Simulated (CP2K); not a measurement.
**DFTB2-UFF run of N2 (nitrogen)**

Aim: the vertical ionisation energy of N2 (nitrogen) at DFTB2-UFF, from 2 runs. 

Program for the calculation: CP2K 2026.2.

4 further runs of the same task are left out: 2 that didn't finish, 2 set aside as unsound or not needed.

**What was measured.**

From NIST CCCBDB, for the gas: vertical ionisation energy 15.58 eV.

How close the calculation comes is told below.

## Step 1: The structure to begin with

N2: 2 atoms, total charge 0, spin state singlet. As SMILES, `N#N`. Geometry: relaxed at PBE0-D4/def2-TZVP.

Bond lengths: N1–N2 1.090 Å.

## Step 2: The energy at DFTB2-UFF

Input file gas.inp:

```
&GLOBAL
 PROJECT gas
 RUN_TYPE ENERGY
 PRINT_LEVEL MEDIUM
&END

&FORCE_EVAL
 METHOD QS
 &DFT
  &QS
   METHOD DFTB
   EPS_DEFAULT 1.0E-10
   &DFTB
    SELF_CONSISTENT T
    DISPERSION T
    &PARAMETER
     PARAM_FILE_PATH DFTB/scc
     PARAM_FILE_NAME scc_parameter
     UFF_FORCE_FIELD uff_table
    &END
   &END
  &END
  &POISSON
   PERIODIC NONE
   POISSON_SOLVER ANALYTIC
  &END
  &SCF
   SCF_GUESS ATOMIC
   EPS_SCF 1.0E-07
   MAX_SCF 150
   ADDED_MOS 8
   &DIAGONALIZATION
    ALGORITHM STANDARD
   &END
   &MIXING
    METHOD BROYDEN_MIXING
    ALPHA 0.4
    NBUFFER 8
   &END
   &SMEAR ON
    METHOD FERMI_DIRAC
    ELECTRONIC_TEMPERATURE [K] 300
   &END
  &END
  &PRINT
   &MOMENTS
    PERIODIC F
    REFERENCE COM
    MAX_MOMENT 1
   &END
   &MO ON
    ENERGIES T
    OCCUPATION_NUMBERS T
    NDIGITS 6
    &EACH
     QS_SCF 0
    &END
    ADD_LAST NUMERIC
   &END
   &HIRSHFELD OFF
   &END
  &END
 &END
 &SUBSYS
  &CELL
   ABC 8.9 8.3 8.5
   PERIODIC NONE
  &END
  &COORD
   N      0.465500    -0.150300     0.239800
   N     -0.465500     0.150300    -0.239800
  &END
  &TOPOLOGY
   &CENTER_COORDINATES
   &END
  &END
 &END
&END
```

Run with:

```bash
$ OMP_NUM_THREADS=1 cp2k.psmp -i gas.inp -o gas.out
```

The program printed, cut to the lines that bear on the results:

```text
CP2K| version string:                                       CP2K version 2026.2
[...]
 GLOBAL| Method name                                                        CP2K
[...]
 GLOBAL| Run type                                                         ENERGY
[...]
 *** WARNING in qs_environment.F:2210 :: More added MOs requested than     ***
 *** available. The full set of unoccupied MOs will be used. Use           ***
 *** 'ADDED_MOS -1' to always use all available MOs and to get rid of this ***
[...]
                             - Atoms:                                          2
[...]
                             - Spherical basis functions:                      8
[...]
 Number of electrons:                                                         10
[...]
     1 NoMix/Diag. 0.40E+00    0.0     0.71881267        -3.6986047770 -3.70E+00
     2 NoMix/Diag. 0.40E+00    0.0     3.5527E-15        -4.7616688528 -1.06E+00
  *** SCF run converged in     2 steps ***
[...]
  Fermi energy:                                                -0.05475739928271
[...]
 TB_DIPOLE| Moment [Debye]         -0.00000000       0.00000000      -0.00000000
 TB_DIPOLE| Derivative [a.u.]       0.00000000       0.00000000       0.00000000
[...]
 ENERGY| Total FORCE_EVAL ( QS ) energy [hartree]             -4.761668852846260
[...]
```

It took 0.9 s on 1 thread of Intel Xeon Platinum 8488C (Sapphire Rapids), shared host; peak memory 0.18 GiB.

## Step 3: The doublet cation

Input file gas.inp:

```
&GLOBAL
   PROJECT gas
   RUN_TYPE ENERGY
   PRINT_LEVEL MEDIUM
&END GLOBAL
&FORCE_EVAL
   METHOD QS
   &DFT
      CHARGE 1
      MULTIPLICITY 2
      LSD T
      &QS
         METHOD DFTB
         EPS_DEFAULT 1.0E-10
         &DFTB
            SELF_CONSISTENT T
            DISPERSION T
            &PARAMETER
               PARAM_FILE_PATH DFTB/scc
               PARAM_FILE_NAME scc_parameter
               UFF_FORCE_FIELD uff_table
            &END PARAMETER
         &END DFTB
      &END QS
      &POISSON
         PERIODIC NONE
         POISSON_SOLVER ANALYTIC
      &END POISSON
      &SCF
         SCF_GUESS ATOMIC
         EPS_SCF 1.0E-07
         MAX_SCF 150
         ADDED_MOS 8
         &DIAGONALIZATION
            ALGORITHM STANDARD
         &END DIAGONALIZATION
         &MIXING
            METHOD BROYDEN_MIXING
            ALPHA 0.4
            NBUFFER 8
         &END MIXING
         &SMEAR ON
            METHOD FERMI_DIRAC
            ELECTRONIC_TEMPERATURE [K] 300
            FIXED_MAGNETIC_MOMENT 1.0
         &END SMEAR
      &END SCF
      &PRINT
         &MOMENTS
            PERIODIC F
            REFERENCE COM
            MAX_MOMENT 1
         &END MOMENTS
         &MO ON
            ENERGIES T
            OCCUPATION_NUMBERS T
            NDIGITS 6
            &EACH
               QS_SCF 0
            &END EACH
            ADD_LAST NUMERIC
         &END MO
         &HIRSHFELD OFF
         &END HIRSHFELD
      &END PRINT
   &END DFT
   &SUBSYS
      &CELL
         ABC [angstrom] 8.9 8.3 8.5
         PERIODIC NONE
      &END CELL
      &COORD
         N      0.465500    -0.150300     0.239800
         N     -0.465500     0.150300    -0.239800
      &END COORD
      &TOPOLOGY
         &CENTER_COORDINATES
         &END CENTER_COORDINATES
      &END TOPOLOGY
   &END SUBSYS
&END FORCE_EVAL
```

Run with:

```bash
$ OMP_NUM_THREADS=1 cp2k.psmp gas.inp > gas.out
```

The program printed, cut to the lines that bear on the results:

```text
CP2K| version string:                                       CP2K version 2026.2
[...]
 GLOBAL| Method name                                                        CP2K
[...]
 GLOBAL| Run type                                                         ENERGY
[...]
 *** WARNING in qs_environment.F:2191 :: More ADDED_MOs requested for beta ***
 *** spin than available.                                                  ***
 *** WARNING in qs_environment.F:2210 :: More added MOs requested than     ***
 *** available. The full set of unoccupied MOs will be used. Use           ***
 *** 'ADDED_MOS -1' to always use all available MOs and to get rid of this ***
[...]
                             - Atoms:                                          2
[...]
                             - Spherical basis functions:                      8
[...]
 Number of electrons:                                                          5
[...]
     1 NoMix/Diag. 0.40E+00    0.0     1.36103937        13.7784475819  1.38E+01
     2 NoMix/Diag. 0.40E+00    0.0     7.2164E-15        -4.1811706540 -1.80E+01
  *** SCF run converged in     2 steps ***
[...]
  Fermi energy:                                                -0.65414067841634
[...]
 TB_DIPOLE| Moment [Debye]          0.00000000      -0.00000000       0.00000000
 TB_DIPOLE| Derivative [a.u.]       0.00000000       0.00000000       0.00000000
[...]
 ENERGY| Total FORCE_EVAL ( QS ) energy [hartree]             -4.181170654045864
[...]
```

Wall time 0.88 s (1 thread of Intel Xeon Platinum 8488C (Sapphire Rapids), shared host); peak memory 0.18 GiB.

## Step 4: What came out

Level: DFTB2-UFF.

| quantity | value |
| --- | --- |
| singlet N2: total energy | -4.76167 Eh |
| singlet N2: dipole moment (from atomic charges alone) | 0.00 D |
| singlet N2: HOMO energy | -9.92 eV |
| singlet N2: LUMO energy | -0.56 eV |
| singlet N2: HOMO–LUMO gap | 9.36 eV |
| singlet N2: dispersion energy | 4.54 kJ/mol |
| doublet cation: total energy | -4.18117 Eh |
| doublet cation: HOMO energy (highest over α and β) | -21.67 eV |
| doublet cation: LUMO energy (lowest over α and β) | -21.67 eV |
| doublet cation: dispersion energy | 4.54 kJ/mol |
| vertical ionisation energy (to the doublet cation) | 15.796 eV |

In words: Removing an electron at fixed nuclei costs 15.80 eV (1524 kJ/mol). The measured vertical value is 15.58 eV (NIST CCCBDB): this level is 0.22 eV (1.4 %) too high.
